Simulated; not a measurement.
# SiHO (quartet): wave-function methods side by side at angle O2–Si1–H3 = 87.8°, cc-pVDZ, part 2 of 2

Gaussian basis; cc-pVDZ, core rule «outside noble gas», up to 6 orbitals frozen. Earlier steps stand in the parts before.

## Step 11: CASSCF and MRCISD+Q, 11 electrons in 9 orbitals

The input, in.yaml:

```yaml
crystal:
  periodic: [false, false, false]
  atoms:
    - {symbol: Si, position_ang: [0.000000, -0.241605, 0.566028]}
    - {symbol: O, position_ang: [0.000000, 0.349592, -1.058088]}
    - {symbol: H, position_ang: [0.000000, 1.182932, 1.023454]}
basis:
  gaussian: {orbitals: cc-pVDZ}
magnetization: {spin_polarized: false, initial_magnetization: 3}
correlation: {method: fic_mrcisd_q, electrons: outside_noble_gas, active_space: {window: {electrons: 11, orbitals: 9}, shells: [{species: H, l: s, shell: 1}, {species: O, l: s, shell: 2}, {species: O, l: p, shell: 2}, {species: Si, l: s, shell: 3}, {species: Si, l: p, shell: 3}]}}
```

Run with:

```
> dft run in.yaml --threads 1 --pin off --events-out ev --progress --plain --max-ram 2393MiB
```

Output, shortened:

```text
Functional definition: HF
  name "HF"
  cite "Fock, Z. Phys. 61, 126 (1930) doi:10.1007/BF01340294"
  parent pbe
[...]
662 factors; integrals over basis functions are off by at most 1.7e-7 eV
[...]
mean field -9911.59756347 eV, -364.2444921354 hartree, gradient 1.1e-6 eV, S^2 3.750000; 8 other end points of the search recorded, 0 dependent functions left out
reference -9911.59756347 eV, -364.2444921354 hartree; 13, 10 occupied and 24, 27 virtual orbitals, 662 factors
state -9912.80040177 eV, -364.2886956276 hartree
contracted CI cycle   1: correlation 0.00000000 eV, 0.0000000000 hartree, residual 2.30e1 eV
contracted CI cycle   2: correlation -4.77912334 eV, -0.1756295435 hartree, residual 4.16e0 eV
contracted CI cycle   3: correlation -4.98149149 eV, -0.1830664356 hartree, residual 9.88e-1 eV
contracted CI cycle   4: correlation -4.99412006 eV, -0.1835305272 hartree, residual 2.57e-1 eV
contracted CI cycle   5: correlation -4.99490997 eV, -0.1835595558 hartree, residual 6.52e-2 eV
contracted CI cycle   6: correlation -4.99496403 eV, -0.1835615424 hartree, residual 1.79e-2 eV
contracted CI cycle   7: correlation -4.99496824 eV, -0.1835616970 hartree, residual 4.79e-3 eV
contracted CI cycle   8: correlation -4.99496855 eV, -0.1835617084 hartree, residual 1.38e-3 eV
state -9912.80040177 eV, -364.2886956276 hartree; corrected -9918.11244721 eV, -364.4839096967 hartree
Total energy: -9918.11244721 eV, -364.4839096967 hartree
Checks for a lower state left out: starts, orbital_swaps
```

Wall time 4.8 s (1 thread of Arm Neoverse V2, shared host); peak memory 0.33 GiB.

From the report: 2,324 determinants; active occupations 2.00, 1.99, 1.98, 1.97, 1.01, 1.00, 1.00, 0.03, 0.02.

## Step 12: CASSCF and NEVPT2, 11 electrons in 9 orbitals

The input, in.yaml:

```yaml
crystal:
  periodic: [false, false, false]
  atoms:
    - {symbol: Si, position_ang: [0.000000, -0.241605, 0.566028]}
    - {symbol: O, position_ang: [0.000000, 0.349592, -1.058088]}
    - {symbol: H, position_ang: [0.000000, 1.182932, 1.023454]}
basis:
  gaussian: {orbitals: cc-pVDZ}
magnetization: {spin_polarized: false, initial_magnetization: 3}
correlation: {method: sc_nevpt2, electrons: outside_noble_gas, active_space: {window: {electrons: 11, orbitals: 9}, shells: [{species: H, l: s, shell: 1}, {species: O, l: s, shell: 2}, {species: O, l: p, shell: 2}, {species: Si, l: s, shell: 3}, {species: Si, l: p, shell: 3}]}}
```

Same command.

Output, shortened:

```text
Functional definition: HF
  name "HF"
  cite "Fock, Z. Phys. 61, 126 (1930) doi:10.1007/BF01340294"
  parent pbe
[...]
662 factors; integrals over basis functions are off by at most 1.7e-7 eV
[...]
mean field -9911.59756347 eV, -364.2444921354 hartree, gradient 1.1e-6 eV, S^2 3.750000; 8 other end points of the search recorded, 0 dependent functions left out
reference -9911.59756347 eV, -364.2444921354 hartree; 13, 10 occupied and 24, 27 virtual orbitals, 662 factors
state -9912.80040177 eV, -364.2886956276 hartree
state -9912.80040177 eV, -364.2886956276 hartree; corrected -9917.12457733 eV, -364.4476061485 hartree
Total energy: -9917.12457733 eV, -364.4476061485 hartree
Checks for a lower state left out: starts, orbital_swaps
```

Run time: 2.4 s. Hardware: 1 thread of Arm Neoverse V2, shared host.

From the report: 2,324 determinants; active occupations 2.00, 1.99, 1.98, 1.97, 1.01, 1.00, 1.00, 0.03, 0.02.

## Step 13: How many determinants matter

Natural occupations of the CASSCF valence state about the gap (report; correlated orbitals 3 to 9): 1.979, 1.967, 1.005, 1.004, 1.002, 0.026, 0.023. The count of effectively unpaired electrons, Σ n²(2 − n)², is 3.01; a single determinant of this spin has 3.

## Step 14: The ladder

The yardstick is UCCSDT(Q), where the cluster series has nearly closed. Rows without a time come out of other runs: HF, MP2 and CCSD of CCSD(T), CCSDT of CCSDT(Q), CASSCF and MRCISD of the multireference runs. The times of RCCSD(T), UCCSD(T) include forces.

Differences are taken before rounding.

| method | energy from the lowest RHF (kJ/mol) | from UCCSDT(Q) (kJ/mol) | time |
| --- | --- | --- | --- |
| RHF | 0.0 | +634.3 |  |
| UHF | -15.5 | +618.8 |  |
| RMP2 | -543.6 | +90.7 |  |
| UMP2 | -544.2 | +90.0 |  |
| CISD | -579.9 | +54.4 | 3.3 s |
| RCCSD | -615.6 | +18.7 |  |
| UCCSD | -616.0 | +18.3 |  |
| RCCSD(T) | -629.9 | +4.4 | 3.9 s |
| UCCSD(T) | -630.0 | +4.3 | 4 s |
| BCCD(T) | -629.9 | +4.3 | 3 s |
| RCCSDT | -632.8 | +1.4 |  |
| UCCSDT | -632.9 | +1.3 |  |
| RCCSDT(Q) | -633.9 | +0.3 | 18 s |
| UCCSDT(Q) | -634.3 | 0 | 16 s |
| CASSCF pair | -52.6 | +581.7 |  |
| MRCISD pair | -583.8 | +50.4 |  |
| MRCISD+Q pair | -626.3 | +8.0 | 2 s |
| CASSCF valence | -116.1 | +518.2 |  |
| NEVPT2 valence | -533.3 | +101.0 | 2.4 s |
| MRCISD valence | -598.0 | +36.3 |  |
| MRCISD+Q valence | -628.6 | +5.7 | 4.8 s |

Among the levels timed on like hardware and quicker than the yardstick, those that no quicker one beats, quickest first: MRCISD+Q pair (2 s, +8.0 kJ/mol); BCCD(T) (3 s, +4.3 kJ/mol); UCCSD(T) (4 s, +4.3 kJ/mol).

Not comparable, so not listed: CASSCF and NEVPT2, 5 electrons in 5 orbitals (they don't share determinant, frozen orbitals or solution with the rows shown, or repeat one).

## Step 15: What came out

The summary covers parts 1 to 2.

```
                         quantity                      value
   UCCSDT(Q) below the RHF energy                 -6.5737 eV
              RMP2 from UCCSDT(Q)               +90.7 kJ/mol
              UMP2 from UCCSDT(Q)               +90.0 kJ/mol
             RCCSD from UCCSDT(Q)               +18.7 kJ/mol
          RCCSD(T) from UCCSDT(Q)                +4.4 kJ/mol
          UCCSD(T) from UCCSDT(Q)                +4.3 kJ/mol
         RCCSDT(Q) from UCCSDT(Q)                +0.3 kJ/mol
     MRCISD+Q pair from UCCSDT(Q)                +8.0 kJ/mol
    NEVPT2 valence from UCCSDT(Q)              +101.0 kJ/mol
  MRCISD+Q valence from UCCSDT(Q)                +5.7 kJ/mol
levels within 1 kcal/mol (43 meV)  RCCSDT, UCCSDT, RCCSDT(Q)
                    T1 diagnostic                      0.034
   effectively unpaired electrons                       3.01
```

In words: RCCSD(T) misses by +4.4 kJ/mol, 0.7 % of the correlation energy. One determinant dominates. Of the multireference levels listed MRCISD+Q valence comes nearest in total energy (+5.7 kJ/mol), which doesn't show that its space is the better one. These misses are within one basis, not against nature; the frozen cores of restricted and unrestricted runs differ, which can shift their rows.

UCCSD(T) reaches 4.3 kJ/mol from the reference in 4 s, where UCCSDT(Q) took 16 s; the quickest level in the cost chart, MRCISD+Q pair, takes 2 s and misses by 8.0 kJ/mol.
